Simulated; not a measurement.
# BSiH5 (singlet): trial inputs and their diagnosis at distance B1–H4 along a hydrogen transfer = 1.110 Å

2 inputs are run for BSiH5 (singlet) as typed; the log has to tell whether the result can be used and what must change.

Method: the settings change from run to run; program: unnamed code, Gaussian basis.

6 further runs of the same task are left out: 5 that didn't finish, 1 set aside as unsound or not needed.

## (1) What is computed

The geometry derives from fragments relaxed apart (PBE0/def2-TZVP) and kept rigid, so it is no stationary point. A hydrogen atom is moved between rigid fragments.

7 atoms, charge 0, spin multiplicity 1.

Atoms are counted from 1 here; the program's logs count them from 0.

Bond lengths: B1–H2 1.193 Å, B1–H3 1.193 Å, B1–H4 1.110 Å, Si5–H6 1.526 Å, Si5–H7 1.526 Å. Angles: H2–B1–H3 120.0°, H2–B1–H4 120.0°, H3–B1–H4 120.0°, H6–Si5–H7 91.2°.

Coordinates:

```xyz
7

B    -2.3220    0.0401    0.0000
H    -2.9187    1.0737    0.0000
H    -2.9187   -0.9935    0.0000
H    -1.2120    0.0401    0.0000
Si    1.0290    0.0401    0.0000
H     1.6412   -0.8342    1.0900
H     1.6412   -0.8342   -1.0900
```

## (2) Try 1

in.yaml reads:

```yaml
crystal:
  periodic: [false, false, false]
  atoms:
    - {symbol: B, position_ang: [-2.321996, 0.040114, 0.000000]}
    - {symbol: H, position_ang: [-2.918729, 1.073685, 0.000000]}
    - {symbol: H, position_ang: [-2.918729, -0.993457, 0.000000]}
    - {symbol: H, position_ang: [-1.211996, 0.040114, 0.000000]}
    - {symbol: Si, position_ang: [1.029004, 0.040114, 0.000000]}
    - {symbol: H, position_ang: [1.641184, -0.834170, 1.090012]}
    - {symbol: H, position_ang: [1.641184, -0.834170, -1.090012]}
basis:
  gaussian: {orbitals: cc-pVDZ}
correlation: {method: sc_nevpt2, electrons: outside_noble_gas, active_space: {window: {electrons: 3, orbitals: 2}}}
```

Run with:

```bash
$ dft run in.yaml --threads 1 --pin off --events-out ev --progress --plain --max-ram 2393MiB
```

Standard output:

```text
Functional definition: HF
  name "HF"
  cite "Fock, Z. Phys. 61, 126 (1930) doi:10.1007/BF01340294"
  parent pbe
  exchange = exact_x
  correlation = 0
530 factors; integrals over basis functions are off by at most 1.1e-3 eV
mean field evaluation 1: about -8608.5885 eV, gradient 1.2e1 eV
mean field evaluation 2: about -8608.5896 eV, gradient 1.2e1 eV
mean field evaluation 4: about -8609.4164 eV, gradient 4.4e-1 eV
mean field evaluation 8: about -8609.4183 eV, gradient 6.4e-4 eV
mean field -8609.41826995 eV, -316.3902857473 hartree, gradient 1.2e-6 eV, S^2 0.000000; 0 other end points of the search recorded, 0 dependent functions left out; unrestricted orbitals would lower it
reference -8609.41826995 eV, -316.3902857473 hartree; 12, 12 occupied and 45, 45 virtual orbitals, 530 factors
Error: 3 electrons in 2 orbitals form no window around the highest filled level of the reference
```

Wall time 0.33 s (1 thread of Arm Neoverse V1, shared host).

**Diagnosis.** The run stopped with an error. The active window can't be built from these electrons and orbitals. Cure: choose counts that fit the spin, the electrons and the basis.

## (3) Try 2

in.yaml reads:

```yaml
crystal:
  periodic: [false, false, false]
  atoms:
    - {symbol: B, position_ang: [-2.321996, 0.040114, 0.000000]}
    - {symbol: H, position_ang: [-2.918729, 1.073685, 0.000000]}
    - {symbol: H, position_ang: [-2.918729, -0.993457, 0.000000]}
    - {symbol: H, position_ang: [-1.211996, 0.040114, 0.000000]}
    - {symbol: Si, position_ang: [1.029004, 0.040114, 0.000000]}
    - {symbol: H, position_ang: [1.641184, -0.834170, 1.090012]}
    - {symbol: H, position_ang: [1.641184, -0.834170, -1.090012]}
basis:
  gaussian: {orbitals: cc-pVDZ, point_charges: [{charge: -0.50, position_ang: [5.571, -0.971, 0.299]}]}
magnetization: {spin_polarized: false}
hamiltonian: {xc: {name: PBE}}
correlation: {method: fic_mrcisd_q, electrons: valence}
accuracy: high
```

The command is unchanged.

Standard output:

```text
Error: this correlation method needs an active space: name one as the reference
```

Run time: 0.03 s. Hardware: 1 thread of Arm Neoverse V1, shared host.

**Diagnosis.** The run was refused. This method needs an active space and has none. To mend it, add an active_space block.

## (4) How the runs ended

| try | level | ended | cause | time |
| --- | --- | --- | --- | --- |
| 1 | NEVPT2(3,2)/cc-pVDZ | stopped by an error | the active window can't be built from these electrons and orbitals | 0.33 s |
| 2 | 'fic_mrcisd_q'/cc-pVDZ | refused | this method needs an active space and has none | 0.03 s |

1 stopped by an error, 1 refused.
